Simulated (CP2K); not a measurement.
# HNCO (isocyanic acid): PBE/DZVP-MOLOPT-SR-GTH (core potential)

What is the vertical singlet–triplet gap of HNCO (isocyanic acid) at PBE/DZVP-MOLOPT-SR-GTH (core potential)? 

The calculation is run with CP2K 2026.2.

2 further runs of the same task are left out: 1 that didn't finish, 1 set aside as unsound or not needed.

**What is known from experiment.**

Double ionization of gaseous HNCO, studied in an effusive jet by photoelectron–photoelectron coincidence at a photon energy of 40.8 eV, sets in at 32.2 ± 0.2 eV and peaks at 32.8 ± 0.3 eV [1]. The peak is reported as the vertical energy, and is therefore the figure to set beside a calculation at the neutral geometry. With the help of a calculation, the band is assigned to the ³A″ ground state of HNCO²⁺, formed by removing one electron each from the 2a″ and 9a′ orbitals [1]. The vertical triple ionization energy is 65 ± 1 eV, derived from spectral onsets in multi-electron coincidence measurements involving C 1s hole and core–valence states [1].

Infrared bands of the monomer isolated in solid argon at 10 K lie at 3511.5 cm⁻¹ (N–H stretch, in a region containing a Fermi resonance doublet), 770.0 cm⁻¹ (HNC bend) and 573.5 cm⁻¹ (NCO bend) [4]. The antisymmetric NCO stretch is at 2259.0 cm⁻¹ [3][4]. For the N–H stretch, anharmonicity places the observed fundamental well below the harmonic frequency, and the argon matrix lowers it by roughly a further 30 cm⁻¹ from the gas-phase position.

A pure HNCO multilayer on gold at 17 K, examined by reflection–absorption infrared spectroscopy, absorbs at 2240 cm⁻¹ (N=C=O asymmetric stretch) and at 3231, 3362 and 3554 cm⁻¹, all three assigned to N–H stretching [2]. These bands belong to the molecular solid and not to the free molecule; hydrogen bonding probably accounts for the two lower N–H positions. The 3554 cm⁻¹ band lies above that of the argon-isolated monomer, which is unusual for a hydrogen-bonded N–H stretch and makes its assignment doubtful.

Sources

[1] "Double and triple ionization of isocyanic acid" (2019, arXiv:1908.11441)
[2] "Hydrogenation at low temperatures does not always lead to saturation: the case of HNCO" (2015, arXiv:1502.03282)
[3] "Structure and IR Spectroscopic Properties of HNCO Complexes with SO2 Isolated in Solid Argon" (2021, doi:10.3390/molecules26216441)
[4] "Experimental FTIR-MI and Theoretical Studies of Isocyanic Acid Aggregates" (2023, doi:10.3390/molecules28031430)

The runs below aren't set against these values.

## Step 1: Starting point

The species is HNCO (4 atoms), meant as a singlet with charge 0. As SMILES, `N=C=O`. Geometry: relaxed at PBE0-D4/def2-TZVP.

Bond lengths: N1–C2 1.208 Å, C2–O3 1.161 Å, N1–H4 1.004 Å. Angles: N1–C2–O3 173.0°, C2–N1–H4 125.4°.

## Step 2: The energy at PBE/DZVP-MOLOPT-SR-GTH (core potential)

File molecule.xyz:

```xyz
4

N      0.505000    -0.390800    -0.422600
C     -0.462300     0.160800     0.046400
O     -1.461800     0.645200     0.383400
H      1.419000    -0.415200    -0.007200
```

File gas.inp:

```
&GLOBAL
 PROJECT_NAME gas
 RUN_TYPE ENERGY
 PRINT_LEVEL MEDIUM
&END GLOBAL
&FORCE_EVAL
 METHOD Quickstep
 &DFT
  BASIS_SET_FILE_NAME BASIS_MOLOPT
  POTENTIAL_FILE_NAME GTH_POTENTIALS
  &QS
   METHOD GPW
   EPS_DEFAULT 1.0E-10
  &END QS
  # plane-wave cutoff in Ry
  &MGRID
   CUTOFF 400
   REL_CUTOFF 50
   NGRIDS 4
  &END MGRID
  # cluster boundary conditions
  &POISSON
   PERIODIC NONE
   POISSON_SOLVER MULTIPOLE
  &END POISSON
  # self-consistent field
  &SCF
   SCF_GUESS ATOMIC
   EPS_SCF 1.0E-06
   MAX_SCF 80
   ADDED_MOS 10
   &DIAGONALIZATION
    ALGORITHM STANDARD
   &END DIAGONALIZATION
   &MIXING
    METHOD BROYDEN_MIXING
    ALPHA 0.2
    NBUFFER 8
   &END MIXING
  &END SCF
  &XC
   &XC_FUNCTIONAL PBE
   &END XC_FUNCTIONAL
  &END XC
  &PRINT
   &MOMENTS
    PERIODIC F
    REFERENCE COM
    MAX_MOMENT 1
   &END MOMENTS
   &MO ON
    ENERGIES T
    OCCUPATION_NUMBERS T
    NDIGITS 6
    &EACH
     QS_SCF 0
    &END EACH
    ADD_LAST NUMERIC
   &END MO
   &HIRSHFELD OFF
   &END HIRSHFELD
  &END PRINT
 &END DFT
 # structure
 &SUBSYS
  # box in angstrom
  &CELL
   ABC 9.9 8.1 7.8
   PERIODIC NONE
  &END CELL
  &TOPOLOGY
   COORD_FILE_NAME molecule.xyz
   COORD_FILE_FORMAT XYZ
   &CENTER_COORDINATES
   &END CENTER_COORDINATES
  &END TOPOLOGY
  &KIND N
   BASIS_SET DZVP-MOLOPT-SR-GTH-q5
   POTENTIAL GTH-PBE-q5
  &END KIND
  &KIND C
   BASIS_SET DZVP-MOLOPT-SR-GTH-q4
   POTENTIAL GTH-PBE-q4
  &END KIND
  &KIND O
   BASIS_SET DZVP-MOLOPT-SR-GTH-q6
   POTENTIAL GTH-PBE-q6
  &END KIND
  &KIND H
   BASIS_SET DZVP-MOLOPT-SR-GTH-q1
   POTENTIAL GTH-PBE-q1
  &END KIND
 &END SUBSYS
&END FORCE_EVAL
```

Run with:

```sh
$ OMP_NUM_THREADS=1 cp2k.psmp -i gas.inp -o gas.out
```

Log:

```text
CP2K| version string:                                       CP2K version 2026.2
[...]
 GLOBAL| Method name                                                        CP2K
[...]
 GLOBAL| Run type                                                         ENERGY
[...]
 DFT| Spin restricted Kohn-Sham (RKS) calculation                            RKS
 DFT| Multiplicity                                                             1
[...]
 DFT| Charge                                                                   0
[...]
 FUNCTIONAL| PBE:
 QS| Method:                                                                 GPW
[...]
 QS| Density cutoff [a.u.]:                                                200.0
[...]
 QS| Relative density cutoff [a.u.]:                                        25.0
[...]
                             - Atoms:                                          4
[...]
                             - Spherical basis functions:                     44
[...]
 Number of electrons:                                                         16
[...]
     1 NoMix/Diag. 0.20E+00    0.7     1.06537362       -31.9302888627 -3.19E+01
[...]
    21 Broy./Diag. 0.20E+00    0.8     0.00000044       -32.2473383117  2.72E-06
  *** SCF run converged in    21 steps ***
[...]
  Overlap energy of the core charge distribution:               0.00000381958260
  Self energy of the core charge distribution:                -81.12230780437888
  Core Hamiltonian energy:                                     23.84967243782692
  Hartree energy:                                              33.10953694540726
  Exchange-correlation energy:                                 -8.08424371015906
  Total energy:                                               -32.24733831172115
[...]
                     Mulliken Population Analysis
 #  Atom  Element  Kind  Atomic population                           Net charge
       1     N        1          5.364336                             -0.364336
       2     C        2          3.605700                              0.394300
       3     O        3          6.158610                             -0.158610
       4     H        4          0.871354                              0.128646
 # Total charge                             16.000000                 -0.000000
[...]
  Dipole moment [Debye]
    X=  0.1937766E+01 Y= -0.2112046E+00 Z=  0.6092273E+00  Total=      2.0422302
 ENERGY| Total FORCE_EVAL ( QS ) energy [hartree]            -32.247338311721151
[...]
```

Wall time 17 s (1 thread of Arm Neoverse V1, shared host); peak memory 0.9 GiB.

## Step 3: The triplet at the same level

molecule.xyz is that of step 2.

File molecule.inp:

```
&GLOBAL
    PROJECT molecule
    RUN_TYPE ENERGY
    PRINT_LEVEL MEDIUM
&END GLOBAL

&FORCE_EVAL
    METHOD QUICKSTEP
    &DFT
        BASIS_SET_FILE_NAME BASIS_MOLOPT
        POTENTIAL_FILE_NAME GTH_POTENTIALS
        CHARGE 0
        MULTIPLICITY 3
        UKS T
        ! Quickstep
        &QS
            METHOD GPW
            EPS_DEFAULT 1.0E-10
        &END QS
        ! real-space grids
        &MGRID
            CUTOFF 400
            REL_CUTOFF 50
            NGRIDS 4
        &END MGRID
        ! no periodic images
        &POISSON
            PERIODIC NONE
            POISSON_SOLVER MULTIPOLE
        &END POISSON
        ! self-consistent field
        &SCF
            SCF_GUESS ATOMIC
            EPS_SCF 1.0E-06
            MAX_SCF 40
            &OT ON
                MINIMIZER CG
                PRECONDITIONER FULL_ALL
            &END OT
            &OUTER_SCF
                EPS_SCF 1.0E-06
                MAX_SCF 5
            &END OUTER_SCF
        &END SCF
        ! exchange and correlation
        &XC
            &XC_FUNCTIONAL PBE
            &END XC_FUNCTIONAL
        &END XC
        ! extra output
        &PRINT
            &MOMENTS
                PERIODIC F
                REFERENCE COM
                MAX_MOMENT 1
            &END MOMENTS
            &MO_CUBES
                NLUMO 3
                NHOMO -1
                WRITE_CUBE F
            &END MO_CUBES
            &HIRSHFELD OFF
            &END HIRSHFELD
        &END PRINT
    &END DFT
    &SUBSYS
        ! vacuum box
        &CELL
            ABC [angstrom] 9.9 8.1 7.8
            PERIODIC NONE
        &END CELL
        &TOPOLOGY
            COORD_FILE_NAME molecule.xyz
            COORD_FILE_FORMAT XYZ
            &CENTER_COORDINATES
            &END CENTER_COORDINATES
        &END TOPOLOGY
        &KIND N
            BASIS_SET DZVP-MOLOPT-SR-GTH-q5
            POTENTIAL GTH-PBE-q5
        &END KIND
        &KIND C
            BASIS_SET DZVP-MOLOPT-SR-GTH-q4
            POTENTIAL GTH-PBE-q4
        &END KIND
        &KIND O
            BASIS_SET DZVP-MOLOPT-SR-GTH-q6
            POTENTIAL GTH-PBE-q6
        &END KIND
        &KIND H
            BASIS_SET DZVP-MOLOPT-SR-GTH-q1
            POTENTIAL GTH-PBE-q1
        &END KIND
    &END SUBSYS
&END FORCE_EVAL
```

Run with:

```sh
$ OMP_NUM_THREADS=1 cp2k.psmp -i molecule.inp -o molecule.out
```

Log:

```text
CP2K| version string:                                       CP2K version 2026.2
[...]
 GLOBAL| Method name                                                        CP2K
[...]
 GLOBAL| Run type                                                         ENERGY
[...]
 DFT| Spin unrestricted (spin-polarized) Kohn-Sham calculation               UKS
 DFT| Multiplicity                                                             3
[...]
 DFT| Charge                                                                   0
[...]
 FUNCTIONAL| PBE:
 QS| Method:                                                                 GPW
[...]
 QS| Density cutoff [a.u.]:                                                200.0
[...]
 QS| Relative density cutoff [a.u.]:                                        25.0
[...]
                             - Atoms:                                          4
[...]
                             - Spherical basis functions:                     44
[...]
 Number of electrons:                                                          9
[...]
     1 OT CG       0.15E+00    1.1     0.12624193       -30.8596825354 -3.09E+01
[...]
    12 OT CG       0.22E+00    1.2     0.00000062       -32.0184253187 -2.20E-10
  *** SCF run converged in    12 steps ***
[...]
  Overlap energy of the core charge distribution:               0.00000381958260
  Self energy of the core charge distribution:                -81.12230780437888
  Core Hamiltonian energy:                                     24.23268763249902
  Hartree energy:                                              33.00576421605123
  Exchange-correlation energy:                                 -8.13457318246754
  Total energy:                                               -32.01842531871355
[...]
                     Mulliken Population Analysis
 #  Atom  Element  Kind  Atomic population (alpha,beta) Net charge  Spin moment
       1     N        1         2.981308     2.277478    -0.258786     0.703830
       2     C        2         2.156523     1.542340     0.301137     0.614183
       3     O        3         3.341005     2.789205    -0.130210     0.551800
       4     H        4         0.521164     0.390977     0.087859     0.130187
 # Total charge and spin        9.000000     7.000000    -0.000000     2.000000
[...]
  Dipole moment [Debye]
    X=  0.1681293E+01 Y= -0.4952337E+00 Z=  0.4111146E+00  Total=      1.8002826
[...]
 HOMO - LUMO gap [eV] :    0.878609
 ENERGY| Total FORCE_EVAL ( QS ) energy [hartree]            -32.018425318713554
[...]
```

It took 96 s on 1 thread of Arm Neoverse V1, shared host; peak memory 0.67 GiB.

## Step 4: What came out

At PBE/DZVP-MOLOPT-SR-GTH (core potential):

| quantity | value |
| --- | --- |
| singlet: total energy | -32.24734 Eh |
| singlet: dipole moment | 2.04 D |
| singlet: HOMO energy | -7.41 eV |
| singlet: LUMO energy | -0.78 eV |
| singlet: HOMO–LUMO gap | 6.63 eV |
| triplet: total energy | -32.01843 Eh |
| triplet: dipole moment | 1.80 D |
| triplet: HOMO energy (highest over α and β) | -1.18 eV |
| triplet: ⟨S²⟩ | 2.008 |
| vertical energy of the triplet above the singlet | 6.229 eV |

At this shape the triplet lies 6.23 eV (601 kJ/mol) above the singlet.
